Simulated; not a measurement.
**AlSiH (triplet): the correlation ladder at distance Al2–H3 = 5.438 Å, 6-31G**

How much of the correlation energy of AlSiH (triplet) does each wave-function method recover here?

Program: an electronic-structure code, Gaussian basis. Level of theory: 6-31G, core rule «outside noble gas», up to 10 orbitals frozen. These are calculated values, not measurements.

Plan: UHF; CCSD(T) on ROHF; CCSD(T) on UHF; BCCD(T) on ROHF; CISD; CCSDT(Q) on ROHF; CCSDT(Q) on UHF; CISDTQ; CCSDTQ on UHF; CASSCF and MRCISD+Q, 4 electrons in 4 orbitals; CASSCF and NEVPT2, 4 electrons in 4 orbitals; CASSCF and MRCISD+Q, 8 electrons in 9 orbitals; CASSCF and NEVPT2, 8 electrons in 9 orbitals; Full CI.

22 further runs of the same task are left out: 3 for a mislabelled method, 1 for a known fault of the program, 13 that didn't finish, 5 set aside as unsound or not needed.

### Step 1. The system

The geometry derives from a PBE0/def2-TZVP stationary point (not a proven minimum). One bond is set to the value named and the two fragments are kept rigid.

3 atoms, charge 0, spin multiplicity 3.

Atoms are counted from 1 here; the program's logs count them from 0.

Bond lengths: Si1–Al2 2.333 Å.

In the tables R marks a restricted open-shell determinant and U an unrestricted one; 'valence' is the active space of 8 electrons in 9 orbitals; 'pair' is the active space of 4 electrons in 4 orbitals; energies count from the table's Hartree-Fock row.

### Step 2. UHF

Contents of in.yaml:

```yaml
crystal:
  periodic: [false, false, false]
  atoms:
    - {symbol: Si, position_ang: [0.000000, 0.000000, -3.368311]}
    - {symbol: Al, position_ang: [0.000000, 0.000000, -1.034844]}
    - {symbol: H, position_ang: [0.000000, 0.000000, 4.403156]}
basis:
  gaussian: {orbitals: 6-31G}
magnetization: {spin_polarized: true, initial_magnetization: 2}
hamiltonian: {xc: hf}
output: {orbitals: {seedname: orbitals}}
```

The run is started by

```bash
$ dft run in.yaml --threads 1 --pin off --events-out ev --progress --plain --max-ram 2393MiB
```

The log of the run:

```text
Functional definition: HF
  name "HF"
  cite "Fock, Z. Phys. 61, 126 (1930) doi:10.1007/BF01340294"
  parent pbe
  exchange = exact_x
  correlation = 0
310 factors; integrals over basis functions are off by at most 2.5e-4 eV
mean field evaluation 1: about -14447.5934 eV, gradient 8.7e0 eV
mean field evaluation 2: about -14447.5954 eV, gradient 8.7e0 eV
mean field evaluation 4: about -14448.2073 eV, gradient 7.2e0 eV
mean field evaluation 8: about -14453.6686 eV, gradient 6.7e0 eV
mean field evaluation 16: about -14455.3754 eV, gradient 1.5e-5 eV
mean field evaluation 32: about -14454.2919 eV, gradient 2.4e-1 eV
mean field evaluation 64: about -14450.4747 eV, gradient 9.9e0 eV
mean field evaluation 96: about -14453.8201 eV, gradient 8.6e-1 eV
mean field evaluation 128: about -14453.2379 eV, gradient 4.8e0 eV
mean field evaluation 160: about -14454.6570 eV, gradient 2.1e-2 eV
mean field evaluation 192: about -14455.3754 eV, gradient 3.0e-3 eV
mean field evaluation 224: about -14453.8929 eV, gradient 2.8e-1 eV
mean field -14455.37544602 eV, -531.2252494359 hartree, gradient 1.5e-5 eV, S^2 3.016826; 9 other end points of the search recorded, 0 dependent functions left out
reference -14455.37544602 eV, -531.2252494359 hartree; 15, 13 occupied and 13, 15 virtual orbitals, 310 factors
Total energy: -14455.37544602 eV, -531.2252494359 hartree
```

Wall time 0.75 s (1 thread of Arm Neoverse V1, shared host).

From the report: ⟨S²⟩ of the determinant 3.017 (pure triplet: 2.00). The determinant is far from a pure spin state, so its energy mixes those of several spin states (harmless only where they are near-degenerate, as at dissociation).

### Step 3. CCSD(T) on ROHF

in.yaml: that of step 2 with these lines changed.

```diff
@@ -8,4 +8,3 @@
   gaussian: {orbitals: 6-31G}
-magnetization: {spin_polarized: true, initial_magnetization: 2}
-hamiltonian: {xc: hf}
-output: {orbitals: {seedname: orbitals}}
+magnetization: {spin_polarized: false, initial_magnetization: 2}
+correlation: {method: ccsd_t, electrons: outside_noble_gas}
```

Launched as before.

The log of the run, cut to the lines that bear on the results:

```text
Functional definition: HF
  name "HF"
  cite "Fock, Z. Phys. 61, 126 (1930) doi:10.1007/BF01340294"
  parent pbe
[...]
310 factors; integrals over basis functions are off by at most 2.5e-4 eV
[...]
mean field -14453.82391689 eV, -531.1682317919 hartree, gradient 1.4e-7 eV, S^2 2.000000; 21 other end points of the search recorded, 0 dependent functions left out
[...]
determinant -14453.82391689 eV, -531.1682317919 hartree, with singles and doubles -14455.85711584 eV, -531.2429504754 hartree
determinant -14453.82345140 eV, -531.1682146854 hartree, with singles and doubles -14455.85391281 eV, -531.2428327662 hartree
determinant -14453.73217199 eV, -531.1648602290 hartree, with singles and doubles -14456.18560069 eV, -531.2550220706 hartree
determinant -14453.49010365 eV, -531.1559643816 hartree, with singles and doubles -14456.40837814 eV, -531.2632089912 hartree
[...]
determinant -14449.81991602 eV, -531.0210874742 hartree, with singles and doubles -14455.74117220 eV, -531.2386896249 hartree
determinant -14449.81991602 eV, -531.0210874742 hartree, with singles and doubles -14457.31217579 eV, -531.2964229420 hartree
unrestricted determinant -14455.37544602 eV, -531.2252494359 hartree, S^2 3.0168
10 core orbitals not correlated: weight in the atoms' cores, before any rotation towards them, 1.000 or more for the frozen orbitals, at most 0.000 for the correlated occupied ones
reference -14450.67616325 eV, -531.0525539794 hartree; 5, 3 occupied and 13, 15 virtual orbitals, 310 factors
second order -4.82385444 eV of doubles, -0.04717782 eV of singles
cycle   1  -6.62824273 eV  change   -6.1e-7 eV  update   2.3e-6
cycle   2  -6.62824096 eV  change    1.8e-6 eV  update   2.3e-6
perturbative correction -0.21849326 eV, -0.0080294791 hartree
WARN: the results are in doubt because among natural orbitals full CI differs from the method by +0.111 eV
Total energy: -14457.52289747 eV, -531.3041668211 hartree
In doubt: among natural orbitals full CI differs from the method by +0.111 eV
```

Run time: 4.2 s. Hardware: 1 thread of Arm Neoverse V1, shared host.

From the report: correlation -6.8467 eV; T1 0.380; largest double amplitude 0.14. The program marks this result as in doubt; its last lines say why.

### Step 4. CCSD(T) on UHF

in.yaml: that of step 3 with these lines changed.

```diff
@@ -8,3 +8,3 @@
   gaussian: {orbitals: 6-31G}
-magnetization: {spin_polarized: false, initial_magnetization: 2}
+magnetization: {spin_polarized: true, initial_magnetization: 2}
 correlation: {method: ccsd_t, electrons: outside_noble_gas}
```

The command is unchanged.

The log of the run, cut to the lines that bear on the results:

```text
Functional definition: HF
  name "HF"
  cite "Fock, Z. Phys. 61, 126 (1930) doi:10.1007/BF01340294"
  parent pbe
[...]
310 factors; integrals over basis functions are off by at most 2.5e-4 eV
[...]
mean field -14455.37544602 eV, -531.2252494359 hartree, gradient 6.1e-6 eV, S^2 3.016826; 31 other end points of the search recorded, 0 dependent functions left out
determinant -14455.37544602 eV, -531.2252494359 hartree, with singles and doubles -14457.31884871 eV, -531.2966681673 hartree
determinant -14454.87099515 eV, -531.2067112081 hartree, with singles and doubles -14456.82767219 eV, -531.2786177632 hartree
determinant -14454.65702871 eV, -531.1988480865 hartree, with singles and doubles -14456.79802312 eV, -531.2775281798 hartree
determinant -14454.29976192 eV, -531.1857187741 hartree, with singles and doubles -14456.32170727 eV, -531.2600238952 hartree
[...]
determinant -14452.00352329 eV, -531.1013335612 hartree, with singles and doubles -14454.38017436 eV, -531.1886738770 hartree
determinant -14455.37544602 eV, -531.2252494359 hartree, with singles and doubles -14457.31787752 eV, -531.2966324769 hartree
determinant -14454.87099515 eV, -531.2067112081 hartree, with singles and doubles -14456.87720816 eV, -531.2804381765 hartree
determinant -14454.65702871 eV, -531.1988480865 hartree, with singles and doubles -14456.86987841 eV, -531.2801688131 hartree
10 core orbitals not correlated: weight in the atoms' cores, before any rotation towards them, 1.000 or more for the frozen orbitals, at most 0.000 for the correlated occupied ones
reference -14455.37544602 eV, -531.2252494359 hartree; 5, 3 occupied and 13, 15 virtual orbitals, 310 factors
second order -1.29368357 eV of doubles, -0.00000000 eV of singles
cycle   1  -1.94243051 eV  change    9.9e-7 eV  update   6.3e-6
perturbative correction -0.05735525 eV, -0.0021077667 hartree
Total energy: -14457.37523179 eV, -531.2987402072 hartree
```

Wall time 4.2 s (1 thread of Arm Neoverse V1, shared host).

From the report: ⟨S²⟩ of the determinant 3.017 (pure triplet: 2.00); correlation -1.9998 eV; T1 0.046; largest double amplitude 0.11. The determinant is far from a pure spin state, so its energy mixes those of several spin states (harmless only where they are near-degenerate, as at dissociation).

### Step 5. BCCD(T) on ROHF

in.yaml: that of step 4 with these lines changed.

```diff
@@ -8,3 +8,3 @@
   gaussian: {orbitals: 6-31G}
-magnetization: {spin_polarized: true, initial_magnetization: 2}
-correlation: {method: ccsd_t, electrons: outside_noble_gas}
+magnetization: {spin_polarized: false, initial_magnetization: 2}
+correlation: {method: bccd_t, electrons: outside_noble_gas}
```

The command is unchanged.

The log of the run, cut to the lines that bear on the results:

```text
Functional definition: HF
  name "HF"
  cite "Fock, Z. Phys. 61, 126 (1930) doi:10.1007/BF01340294"
  parent pbe
[...]
310 factors; integrals over basis functions are off by at most 2.5e-4 eV
[...]
mean field -14453.82391689 eV, -531.1682317919 hartree, gradient 1.4e-7 eV, S^2 2.000000; 21 other end points of the search recorded, 0 dependent functions left out
[...]
determinant -14453.82391689 eV, -531.1682317919 hartree, with singles and doubles -14455.85711584 eV, -531.2429504754 hartree
determinant -14453.82345140 eV, -531.1682146854 hartree, with singles and doubles -14455.85391281 eV, -531.2428327662 hartree
determinant -14453.73217199 eV, -531.1648602290 hartree, with singles and doubles -14456.18560069 eV, -531.2550220706 hartree
determinant -14453.49010365 eV, -531.1559643816 hartree, with singles and doubles -14456.40837814 eV, -531.2632089912 hartree
[...]
determinant -14449.81991602 eV, -531.0210874742 hartree, with singles and doubles -14455.74117220 eV, -531.2386896249 hartree
determinant -14449.81991602 eV, -531.0210874742 hartree, with singles and doubles -14457.31217579 eV, -531.2964229420 hartree
unrestricted determinant -14455.37544602 eV, -531.2252494359 hartree, S^2 3.0168
10 core orbitals not correlated: weight in the atoms' cores, before any rotation towards them, 1.000 or more for the frozen orbitals, at most 0.000 for the correlated occupied ones
reference -14450.67616325 eV, -531.0525539794 hartree; 5, 3 occupied and 13, 15 virtual orbitals, 310 factors
second order -4.82385444 eV of doubles, -0.04717782 eV of singles
cycle   1  -7.22372431 eV  change   -6.0e-1 eV  update   1.2e-1
[...]
cycle  26  -6.62217397 eV  change    4.8e-7 eV  update   1.5e-6
perturbative correction -0.07122384 eV, -0.0026174278 hartree
WARN: these amplitudes may be one of several solutions (largest doubles amplitude 0.10, level shift 9.22 eV)
Total energy: -14457.36956107 eV, -531.2985318121 hartree
```

Run time: 4.6 s. Hardware: 1 thread of Arm Neoverse V1, shared host.

From the report: correlation -6.6934 eV; largest double amplitude 0.10. The report flags that the cluster equations may have other roots.

### Step 6. CISD

in.yaml: that of step 5 with these lines changed.

```diff
@@ -9,2 +9,2 @@
 magnetization: {spin_polarized: false, initial_magnetization: 2}
-correlation: {method: bccd_t, electrons: outside_noble_gas}
+correlation: {active_space: {ras: {orbitals: [3, 2, 13], electrons: 8, max_holes: 2, max_particles: 2}, fixed_orbitals: true}}
```

The command is unchanged.

The log of the run, cut to the lines that bear on the results:

```text
Functional definition: HF
  name "HF"
  cite "Fock, Z. Phys. 61, 126 (1930) doi:10.1007/BF01340294"
  parent pbe
[...]
310 factors; integrals over basis functions are off by at most 2.5e-4 eV
[...]
mean field -14453.82391689 eV, -531.1682317919 hartree, gradient 1.4e-7 eV, S^2 2.000000; 18 other end points of the search recorded, 0 dependent functions left out
reference -14453.82391689 eV, -531.1682317919 hartree; 15, 13 occupied and 13, 15 virtual orbitals, 310 factors
state -14456.21350090 eV, -531.2560473845 hartree
Total energy: -14456.21350090 eV, -531.2560473845 hartree
```

It took 1.6 s on 1 thread of Arm Neoverse V1, shared host.

From the report: 7,600 determinants.

### Step 7. CCSDT(Q) on ROHF

in.yaml: that of step 6 with these lines changed.

```diff
@@ -9,2 +9,2 @@
 magnetization: {spin_polarized: false, initial_magnetization: 2}
-correlation: {active_space: {ras: {orbitals: [3, 2, 13], electrons: 8, max_holes: 2, max_particles: 2}, fixed_orbitals: true}}
+correlation: {method: ccsdt_q, electrons: outside_noble_gas}
```

Launched as before.

The log of the run, cut to the lines that bear on the results:

```text
Functional definition: HF
  name "HF"
  cite "Fock, Z. Phys. 61, 126 (1930) doi:10.1007/BF01340294"
  parent pbe
[...]
531 factors; integrals over basis functions are off by at most 1.0e-7 eV
[...]
mean field -14453.82394209 eV, -531.1682327179 hartree, gradient 1.6e-7 eV, S^2 2.000000; 21 other end points of the search recorded, 0 dependent functions left out
[...]
determinant -14453.82394209 eV, -531.1682327179 hartree, with singles and doubles -14455.85713207 eV, -531.2429510715 hartree
determinant -14453.82347569 eV, -531.1682155781 hartree, with singles and doubles -14455.85393981 eV, -531.2428337582 hartree
determinant -14453.73220745 eV, -531.1648615323 hartree, with singles and doubles -14456.18563464 eV, -531.2550233183 hartree
determinant -14453.49015550 eV, -531.1559662872 hartree, with singles and doubles -14456.40842344 eV, -531.2632106557 hartree
[...]
determinant -14449.81996629 eV, -531.0210893215 hartree, with singles and doubles -14455.74121625 eV, -531.2386912439 hartree
determinant -14449.81996629 eV, -531.0210893215 hartree, with singles and doubles -14457.31223307 eV, -531.2964250470 hartree
unrestricted determinant -14455.37549868 eV, -531.2252513710 hartree, S^2 3.0168
10 core orbitals not correlated: weight in the atoms' cores, before any rotation towards them, 1.000 or more for the frozen orbitals, at most 0.000 for the correlated occupied ones
reference -14450.67617409 eV, -531.0525543778 hartree; 5, 3 occupied and 13, 15 virtual orbitals, 531 factors
second order -4.82404481 eV of doubles, -0.04717815 eV of singles
cycle   1  -6.62828944 eV  change    4.9e-6 eV  update   3.8e-2
[...]
cycle  36  -6.71865455 eV  change   -4.7e-8 eV  update   2.1e-7
perturbative correction -0.02023919 eV, -0.0007437766 hartree
WARN: these amplitudes may be one of several solutions (largest doubles amplitude 0.15, level shift 9.22 eV)
Total energy: -14457.41506784 eV, -531.3002041551 hartree
```

Wall time 11 s (1 thread of Arm Neoverse V1, shared host).

From the report: correlation -6.7389 eV; T1 0.377; largest double amplitude 0.15. The report flags that the cluster equations may have other roots.

### Step 8. CCSDT(Q) on UHF

in.yaml: that of step 7 with these lines changed.

```diff
@@ -8,3 +8,3 @@
   gaussian: {orbitals: 6-31G}
-magnetization: {spin_polarized: false, initial_magnetization: 2}
+magnetization: {spin_polarized: true, initial_magnetization: 2}
 correlation: {method: ccsdt_q, electrons: outside_noble_gas}
```

Same command.

The log of the run, cut to the lines that bear on the results:

```text
Functional definition: HF
  name "HF"
  cite "Fock, Z. Phys. 61, 126 (1930) doi:10.1007/BF01340294"
  parent pbe
[...]
531 factors; integrals over basis functions are off by at most 1.0e-7 eV
[...]
mean field -14455.37549868 eV, -531.2252513710 hartree, gradient 7.0e-6 eV, S^2 3.016826; 31 other end points of the search recorded, 0 dependent functions left out
determinant -14455.37549868 eV, -531.2252513710 hartree, with singles and doubles -14457.31889939 eV, -531.2966700298 hartree
determinant -14454.87104222 eV, -531.2067129379 hartree, with singles and doubles -14456.82771804 eV, -531.2786194482 hartree
determinant -14454.65708492 eV, -531.1988501523 hartree, with singles and doubles -14456.79807743 eV, -531.2775301758 hartree
determinant -14454.29981464 eV, -531.1857207118 hartree, with singles and doubles -14456.32174671 eV, -531.2600253448 hartree
[...]
determinant -14455.37549868 eV, -531.2252513710 hartree, with singles and doubles -14457.31792853 eV, -531.2966343513 hartree
determinant -14454.87104222 eV, -531.2067129379 hartree, with singles and doubles -14456.87725878 eV, -531.2804400369 hartree
determinant -14454.65708492 eV, -531.1988501523 hartree, with singles and doubles -14456.86993190 eV, -531.2801707790 hartree
10 core orbitals not correlated: weight in the atoms' cores, before any rotation towards them, 1.000 or more for the frozen orbitals, at most 0.000 for the correlated occupied ones
reference -14455.37549868 eV, -531.2252513710 hartree; 5, 3 occupied and 13, 15 virtual orbitals, 531 factors
second order -1.29370194 eV of doubles, -0.00000000 eV of singles
cycle   1  -1.64516233 eV  change   -3.5e-1 eV  update   9.0e-2
[...]
cycle  34  -2.02108617 eV  change   -1.5e-7 eV  update   8.1e-7
perturbative correction -0.00576395 eV, -0.0002118214 hartree
Total energy: -14457.40234880 eV, -531.2997367391 hartree
```

Run time: 8 s. Hardware: 1 thread of Arm Neoverse V1, shared host.

From the report: ⟨S²⟩ of the determinant 3.017 (pure triplet: 2.00); correlation -2.0269 eV; T1 0.046; largest double amplitude 0.12. The determinant is far from a pure spin state, so its energy mixes those of several spin states (harmless only where they are near-degenerate, as at dissociation).

### Step 9. CISDTQ

in.yaml: that of step 8 with these lines changed.

```diff
@@ -8,3 +8,3 @@
   gaussian: {orbitals: 6-31G}
-magnetization: {spin_polarized: true, initial_magnetization: 2}
-correlation: {method: ccsdt_q, electrons: outside_noble_gas}
+magnetization: {spin_polarized: false, initial_magnetization: 2}
+correlation: {active_space: {ras: {orbitals: [3, 2, 13], electrons: 8, max_holes: 4, max_particles: 4}, fixed_orbitals: true}}
```

The command is unchanged.

The log of the run, cut to the lines that bear on the results:

```text
Functional definition: HF
  name "HF"
  cite "Fock, Z. Phys. 61, 126 (1930) doi:10.1007/BF01340294"
  parent pbe
[...]
310 factors; integrals over basis functions are off by at most 2.5e-4 eV
[...]
mean field -14453.82391689 eV, -531.1682317919 hartree, gradient 1.4e-7 eV, S^2 2.000000; 18 other end points of the search recorded, 0 dependent functions left out
reference -14453.82391689 eV, -531.1682317919 hartree; 15, 13 occupied and 13, 15 virtual orbitals, 310 factors
state -14457.37635672 eV, -531.2987815480 hartree
Total energy: -14457.37635672 eV, -531.2987815480 hartree
```

Wall time 8 s (1 thread of Arm Neoverse V1, shared host).

From the report: 551,340 determinants.

### Step 10. CCSDTQ on UHF

Contents of in.yaml:

```yaml
crystal:
  periodic: [false, false, false]
  atoms:
    - {symbol: Si, position_ang: [0.000000, 0.000000, -3.368311]}
    - {symbol: Al, position_ang: [0.000000, 0.000000, -1.034844]}
    - {symbol: H, position_ang: [0.000000, 0.000000, 4.403156]}
basis:
  gaussian: {orbitals: 6-31G}
magnetization: {spin_polarized: true, initial_magnetization: 2}
correlation: {method: ccsdtq, electrons: outside_noble_gas}
```

Same command.

The log of the run, cut to the lines that bear on the results:

```text
Functional definition: HF
  name "HF"
  cite "Fock, Z. Phys. 61, 126 (1930) doi:10.1007/BF01340294"
  parent pbe
[...]
531 factors; integrals over basis functions are off by at most 1.0e-7 eV
[...]
mean field -14455.37549868 eV, -531.2252513710 hartree, gradient 7.0e-6 eV, S^2 3.016826; 31 other end points of the search recorded, 0 dependent functions left out
determinant -14455.37549868 eV, -531.2252513710 hartree, with singles and doubles -14457.31889939 eV, -531.2966700298 hartree
determinant -14454.87104222 eV, -531.2067129379 hartree, with singles and doubles -14456.82771804 eV, -531.2786194482 hartree
determinant -14454.65708492 eV, -531.1988501523 hartree, with singles and doubles -14456.79807743 eV, -531.2775301758 hartree
determinant -14454.29981464 eV, -531.1857207118 hartree, with singles and doubles -14456.32174671 eV, -531.2600253448 hartree
[...]
determinant -14452.00354479 eV, -531.1013343512 hartree, with singles and doubles -14454.38021960 eV, -531.1886755396 hartree
determinant -14455.37549868 eV, -531.2252513710 hartree, with singles and doubles -14457.31792853 eV, -531.2966343513 hartree
determinant -14454.87104222 eV, -531.2067129379 hartree, with singles and doubles -14456.87725878 eV, -531.2804400369 hartree
determinant -14454.65708492 eV, -531.1988501523 hartree, with singles and doubles -14456.86993190 eV, -531.2801707790 hartree
10 core orbitals not correlated: weight in the atoms' cores, before any rotation towards them, 1.000 or more for the frozen orbitals, at most 0.000 for the correlated occupied ones
reference -14455.37549868 eV, -531.2252513710 hartree; 5, 3 occupied and 13, 15 virtual orbitals, 531 factors
second order -1.29370194 eV of doubles, -0.00000000 eV of singles
cycle   1  -1.64516233 eV  change   -3.5e-1 eV  update   9.0e-2
[...]
cycle  51  -2.02740082 eV  change    6.5e-9 eV  update   8.6e-7
Total energy: -14457.40289949 eV, -531.2997569767 hartree
```

Wall time 47 s (1 thread of Arm Neoverse V1, shared host).

From the report: ⟨S²⟩ of the determinant 3.017 (pure triplet: 2.00); correlation -2.0274 eV; T1 0.046; largest double amplitude 0.12. The determinant is far from a pure spin state, so its energy mixes those of several spin states (harmless only where they are near-degenerate, as at dissociation).

(Part 1 of 2 ends here.)
